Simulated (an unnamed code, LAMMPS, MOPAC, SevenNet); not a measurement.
## Ladder of methods for the lattice constant a of zinc-blende CdSe

Reference value: 6.077 Å (measured, room temperature, not corrected to a static lattice, our sources range from 6.052 to 6.084; as tabulated in arXiv:1206.3780).

| level (code) | value (Å) |
|---|---|
| ionic model grunwald2012 (rigid ions, LAMMPS) | 6.137 |
| PM7 semi-empirical Hartree-Fock (MOPAC) | 6.326 |
| SevenNet-l3i5 | 6.210 |
| LDA (unnamed code) | ___ |
| PBE (unnamed code) | ___ |
| PBE-D3(BJ) (unnamed code) | ___ |
| r²SCAN+rVV10 (unnamed code) | 6.102 |
| HSE06 (unnamed code) | 6.144 |
| Hartree–Fock (unnamed code) | 6.300 |

**Question.** Fill in the missing entries.

**Answer.** 
- LDA (unnamed code), value (Å): 6.008
- PBE (unnamed code), value (Å): 6.196
- PBE-D3(BJ) (unnamed code), value (Å): 6.112

Differences against the reference: ionic model grunwald2012 +0.99 %, PM7 semi-empirical Hartree-Fock (MOPAC) +4.10 %, SevenNet-l3i5 +2.19 %, LDA -1.14 %, PBE +1.96 %, PBE-D3(BJ) +0.58 %, r²SCAN+rVV10 +0.41 %, HSE06 +1.10 %, Hartree–Fock +3.67 %.

The reference is not for a static lattice or low temperature, so close values are not ranked against it. Off by more than 1.25 %, or 1.75 % on the side where a correction would as a rule narrow the miss (bounds picked here): PM7 semi-empirical Hartree-Fock (MOPAC) (+4.10 %), Hartree–Fock (+3.67 %), SevenNet-l3i5 (+2.19 %), PBE (+1.96 %).

The measured value isn't corrected to a static lattice, so vibrations enter the comparison. A static lattice is as a rule a little smaller than the measured one.  PM7 semi-empirical Hartree-Fock (MOPAC): the method was fitted mainly to molecules. PM7 semi-empirical Hartree-Fock (MOPAC): the run uses a supercell at the zone centre in place of a k mesh. Hartree–Fock: the cell's volume is over a tenth larger than the measured one, in the same zinc-blende phase. Cutoffs and k meshes differ between the levels. The unnamed code's density-functional and Hartree–Fock values are scalar-relativistic unless marked +SOC, with PAW data made under PBE.

Empirical potentials (ionic model grunwald2012) are fitted to chosen data: where that held the value shown, agreement is built in, and what lay outside the fit can be far off. Machine-learned potentials (SevenNet-l3i5) are trained on DFT data: a solid inside that data is no test of them.

Differences are worked out from the printed values.
